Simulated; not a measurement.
**Question.** CdF2 (fluorite, Fm-3m) is relaxed with DFT-PBEsol with PAW potentials. What lattice parameters of the conventional cell result?

**Answer.** a = 5.384 Å.

**Question.** Is it a metal or does it have a gap at this level?

**Answer.** A gap of 2.94 eV, indirect.

Measured, for comparison: gap (eV) 7.80 [indirect W–Γ; temperature not stated; as given in Giancarlo Cappellini, Jürgen Furthmüller, Emiliano Cadelano et al., Physical Review B (2013), arXiv:1302.2571] against 2.94 (2.94 with spin–orbit coupling); HSE06 5.21. The calculation is for a static lattice.

The PBEsol relaxation kept the symmetry of its start. Scalar-relativistic: spin–orbit coupling is off unless named, which matters more the heavier the elements.

Potentials: the earlier of the program's two PAW sets. The files were generated under PBE; for other functionals the program regenerates the frozen cores, and for LDA and PBEsol the local potential too.
